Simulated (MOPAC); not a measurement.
**C3H9N (trimethylamine) at PM6-DH2**

Aim: the adiabatic ionisation energy of C3H9N (trimethylamine) at PM6-DH2, from 2 runs. 

Program for the calculation: MOPAC 23.2.5.

6 further runs of the same task are left out: 6 set aside as unsound or not needed.

**Experimental background.**

From Active Thermochemical Tables, for the gas at 298.15 K: heat of formation -5.7 kcal/mol.

How close the calculation comes is told below.

## Step 1: Starting point

C3H9N has 13 atoms, charge 0, and is taken as a singlet. As SMILES, `CN(C)C`. All atoms were displaced at random from a relaxed shape. The run starts from this shape.

Bond lengths: C1–N2 1.434 Å, N2–C3 1.432 Å, N2–C4 1.462 Å, C1–H5 1.101 Å, C1–H6 1.109 Å, C1–H7 1.092 Å, C3–H8 1.093 Å, C3–H9 1.110 Å, C3–H10 1.083 Å, C4–H11 1.111 Å, C4–H12 1.082 Å, C4–H13 1.121 Å. Some angles: C1–N2–C3 111.8°, C1–N2–C4 111.0°, C3–N2–C4 110.5°, N2–C1–H5 110.2°, N2–C1–H6 110.0°, N2–C1–H7 113.8°, N2–C3–H8 109.0°, N2–C3–H9 114.2°, N2–C3–H10 110.3°, N2–C4–H11 109.3°.

## Step 2: A geometry optimisation at PM6-DH2

The input, mol.mop:

```
PM6-DH2 CYCLES=300 GNORM=0.05 BONDS EF SINGLET PRECISE DISP AUX(PRECISION=6) T=10M THREADS=1
C3H9N charge 0
CN(C)C
C -0.506915 1 0.994612 1 -0.783338 1
N -0.427503 1 -0.028437 1 0.218688 1
C 0.541306 1 0.287688 1 1.224602 1
C -0.135811 1 -1.328573 1 -0.383498 1
H -1.291691 1 0.749820 1 -1.516465 1
H -0.800021 1 1.957667 1 -0.318593 1
H 0.425286 1 1.148603 1 -1.330182 1
H 0.273539 1 1.239439 1 1.691165 1
H 1.571413 1 0.429146 1 0.836091 1
H 0.542255 1 -0.471279 1 1.997796 1
H -0.918651 1 -1.569266 1 -1.134107 1
H -0.113911 1 -2.085844 1 0.389314 1
H 0.847882 1 -1.334636 1 -0.921873 1
```

Launch:

```console
$ mopac mol.mop
```

mol.out:

```text
MOPAC v23.2.5
PM6-DH2 CALCULATION RESULTS
[...]
 *  GNORM      - EXIT WHEN GRADIENT NORM DROPS BELOW 0.050
[...]
           Empirical Formula: C3 H9 N  =    13 atoms
      MOLECULAR POINT GROUP   :   C3v
[...]
 CYCLE:     1 TIME:   0.008 TIME LEFT: 10.00M  GRAD.:   107.812 HEAT: 0.5219534
[...]
 CYCLE:    34 TIME:   0.000 TIME LEFT: 10.00M  GRAD.:     0.045 HEAT: -4.905559
[...]
     SCF FIELD WAS ACHIEVED
[...]
                              SUM =         -4.90556 KCAL/MOL = FINAL HEAT OF FORMATION
          TOTAL ENERGY            =       -669.43697 EV
          ELECTRONIC ENERGY       =      -2574.24111 EV
          CORE-CORE REPULSION     =       1904.80414 EV
          COSMO AREA              =        111.44 SQUARE ANGSTROMS
          COSMO VOLUME            =         98.28 CUBIC ANGSTROMS
          GRADIENT NORM           =          0.04530          =       0.01256 PER ATOM
          IONIZATION POTENTIAL    =          8.649802 EV
          HOMO LUMO ENERGIES (EV) =         -8.650  2.967
          NO. OF FILLED LEVELS    =         13
          MOLECULAR WEIGHT        =         59.1108         POINT GROUP:  C3v
[...]
              NET ATOMIC CHARGES AND DIPOLE CONTRIBUTIONS
  ATOM NO.   TYPE          CHARGE      No. of ELECS.   s-Pop       p-Pop
    1          C          -0.346881        4.3469     1.09031     3.25657
    2          N          -0.227599        5.2276     1.64077     3.58683
    3          C          -0.346881        4.3469     1.09032     3.25656
    4          C          -0.346883        4.3469     1.09032     3.25656
    5          H           0.149730        0.8503     0.85027
    6          H           0.149746        0.8503     0.85025
    7          H           0.123263        0.8767     0.87674
    8          H           0.149739        0.8503     0.85026
    9          H           0.123269        0.8767     0.87673
   10          H           0.149742        0.8503     0.85026
   11          H           0.149744        0.8503     0.85026
   12          H           0.149743        0.8503     0.85026
[...]
 DIPOLE           X         Y         Z       TOTAL
 POINT-CHG.     0.630     0.050    -0.313     0.705
 HYBRID         0.868     0.069    -0.432     0.972
 SUM            1.498     0.119    -0.745     1.677
[...]
 * JOB ENDED NORMALLY *
[...]
```

Wall time 0.14 s (1 thread of Arm Neoverse N1, shared host).

The path in brief:

```csv
step,energy from the first frame kept (eV),largest force (eV/Å)
0,0.0000,2.5743
2,-0.1983,0.7286
4,-0.2180,0.6328
6,-0.2286,0.3838
8,-0.2336,0.1081
10,-0.2342,0.0704
12,-0.2348,0.0607
14,-0.2352,0.0280
16,-0.2353,0.0103
18,-0.2353,0.0028
20,-0.2353,0.0025
22,-0.2353,0.0015
24,-0.2353,0.0015
26,-0.2353,0.0018
28,-0.2353,0.0044
30,-0.2354,0.0030
32,-0.2354,0.0012
33,-0.2354,0.0010
```

After the run. Bond lengths: C1–N2 1.494 Å, N2–C3 1.494 Å, N2–C4 1.494 Å, C1–H5 1.102 Å, C1–H6 1.102 Å, C1–H7 1.099 Å, C3–H8 1.102 Å, C3–H9 1.099 Å, C3–H10 1.102 Å, C4–H11 1.102 Å, C4–H12 1.102 Å, C4–H13 1.099 Å. Some angles: C1–N2–C3 110.3°, C1–N2–C4 110.3°, C3–N2–C4 110.3°, N2–C1–H5 108.9°, N2–C1–H6 108.9°, N2–C1–H7 115.1°, N2–C3–H8 108.9°, N2–C3–H9 115.1°, N2–C3–H10 108.9°, N2–C4–H11 108.9°.

## Step 3: The doublet cation: a geometry optimisation at PM6-DH2

The input, c3h9n.mop:

```
GNORM=0.05 DOUBLET DISP CYCLES=300 UHF CHARGE=1 PM6-DH2 AUX(PRECISION=6) THREADS=1
job C3H9N

C     -0.518462 1     1.029978 1    -0.816448 1
N     -0.450872 1    -0.039646 1     0.224453 1
C      0.570160 1     0.307426 1     1.258462 1
C     -0.124873 1    -1.354992 1    -0.404584 1
H     -1.311861 1     0.776541 1    -1.537462 1
H     -0.810818 1     1.977148 1    -0.335827 1
H      0.413969 1     1.198395 1    -1.373647 1
H      0.280551 1     1.254004 1     1.741907 1
H      1.598025 1     0.411186 1     0.882860 1
H      0.563808 1    -0.468544 1     2.040410 1
H     -0.918121 1    -1.612332 1    -1.124422 1
H     -0.131725 1    -2.134185 1     0.374145 1
H      0.841884 1    -1.395797 1    -0.926107 1
```

Launch:

```console
$ mopac c3h9n.mop
```

c3h9n.out:

```text
MOPAC v23.2.5
PM6-DH2 CALCULATION RESULTS
[...]
 *  GNORM      - EXIT WHEN GRADIENT NORM DROPS BELOW 0.050
[...]
           Empirical Formula: C3 H9 N  =    13 atoms
      MOLECULAR POINT GROUP   :   C3v
[...]
 CYCLE:     1 TIME:   0.008 TIME LEFT:  2.00D  GRAD.:   159.592 HEAT:  181.7361
[...]
 CYCLE:    30 TIME:   0.000 TIME LEFT:  2.00D  GRAD.:     0.049 HEAT:  161.4132
[...]
     SCF FIELD WAS ACHIEVED
[...]
                              SUM =        161.41322 KCAL/MOL = FINAL HEAT OF FORMATION
          TOTAL ENERGY            =       -662.20005 EV
          ELECTRONIC ENERGY       =      -2557.40560 EV
          CORE-CORE REPULSION     =       1895.20555 EV
          COSMO AREA              =        111.89 SQUARE ANGSTROMS
          COSMO VOLUME            =         97.02 CUBIC ANGSTROMS
          GRADIENT NORM           =          0.04909          =       0.01361 PER ATOM
          IONIZATION POTENTIAL    =         16.163631 EV
          ALPHA SOMO LUMO (EV)    =        -16.164 -4.787
          BETA  SOMO LUMO (EV)    =        -18.579 -6.026
          NO. OF ALPHA ELECTRONS  =         13
          NO. OF BETA  ELECTRONS  =         12
          MOLECULAR WEIGHT        =         59.1108         POINT GROUP:  C3v
[...]
              NET ATOMIC CHARGES AND DIPOLE CONTRIBUTIONS
  ATOM NO.   TYPE          CHARGE      No. of ELECS.   s-Pop       p-Pop
    1          C          -0.449086        4.4491     1.10455     3.34454
    2          N           0.283903        4.7161     1.42290     3.29319
    3          C          -0.448733        4.4487     1.10462     3.34411
    4          C          -0.449089        4.4491     1.10454     3.34455
    5          H           0.226137        0.7739     0.77386
    6          H           0.225513        0.7745     0.77449
    7          H           0.235981        0.7640     0.76402
    8          H           0.225832        0.7742     0.77417
    9          H           0.236085        0.7639     0.76392
   10          H           0.225789        0.7742     0.77421
   11          H           0.226193        0.7738     0.77381
   12          H           0.225484        0.7745     0.77452
[...]
 DIPOLE           X         Y         Z       TOTAL
 POINT-CHG.     0.310     0.023    -0.167     0.353
 HYBRID         0.026     0.002    -0.014     0.030
 SUM            0.336     0.025    -0.182     0.383
[...]
                    (S**2)  =    0.762970
[...]
 * JOB ENDED NORMALLY *
[...]
```

It took 0.14 s on 1 thread of Arm Neoverse N1, shared host.

Step by step:

```csv
step,energy from the first frame kept (eV),largest force (eV/Å)
0,0.0000,5.5248
2,-0.1251,6.7332
4,-0.3452,3.3614
6,-0.6242,1.8005
8,-0.7068,1.2260
10,-0.7705,0.9528
12,-0.8325,0.8355
14,-0.8663,0.4041
16,-0.8791,0.0919
18,-0.8809,0.0305
20,-0.8811,0.0193
22,-0.8812,0.0114
24,-0.8813,0.0062
26,-0.8813,0.0044
28,-0.8813,0.0013
29,-0.8813,0.0011
```

After the run. Bond lengths: C1–N2 1.447 Å, N2–C3 1.447 Å, N2–C4 1.447 Å, C1–H5 1.114 Å, C1–H6 1.114 Å, C1–H7 1.120 Å, C3–H8 1.114 Å, C3–H9 1.120 Å, C3–H10 1.114 Å, C4–H11 1.114 Å, C4–H12 1.114 Å, C4–H13 1.120 Å. Some angles: C1–N2–C3 120.0°, C1–N2–C4 119.9°, C3–N2–C4 120.0°, N2–C1–H5 113.1°, N2–C1–H6 113.2°, N2–C1–H7 111.3°, N2–C3–H8 113.2°, N2–C3–H9 111.3°, N2–C3–H10 113.2°, N2–C4–H11 113.1°.

## Step 4: Outcome

At PM6-DH2:

| quantity | value |
| --- | --- |
| run 1, PM6-DH2: total energy at the end | -24.60135 Eh |
| run 1, PM6-DH2: dipole moment | 1.68 D |
| run 1, PM6-DH2: HOMO energy | -8.65 eV |
| run 1, PM6-DH2: LUMO energy | 2.97 eV |
| run 1, PM6-DH2: HOMO–LUMO gap | 11.62 eV |
| run 1, PM6-DH2: dispersion energy | -1.95 kJ/mol |
| run 1, PM6-DH2: heat of formation | -4.9 kcal/mol |
| doublet cation: total energy at the end | -24.33540 Eh |
| doublet cation: HOMO energy (over α and β) | -16.16 eV |
| doublet cation: LUMO energy (over α and β) | -6.03 eV |
| doublet cation: dispersion energy | -2.29 kJ/mol |
| doublet cation: heat of formation | 161.4 kcal/mol |
| doublet cation: ⟨S²⟩ | 0.763 |
| adiabatic ionisation energy (to the doublet cation, no zero-point term) | 7.212 eV |

The adiabatic ionisation energy (to the doublet cation, no zero-point term) is 7.21 eV (166 kcal/mol). The optimisation (run 1, PM6-DH2) took 33 steps and changed the energy by -0.235 eV. The measured heat of formation at 298 K is -5.7 kcal/mol (Active Thermochemical Tables); the method is off by +0.8 kcal/mol. The optimisation (doublet cation) took 29 steps and changed the energy by -0.881 eV.
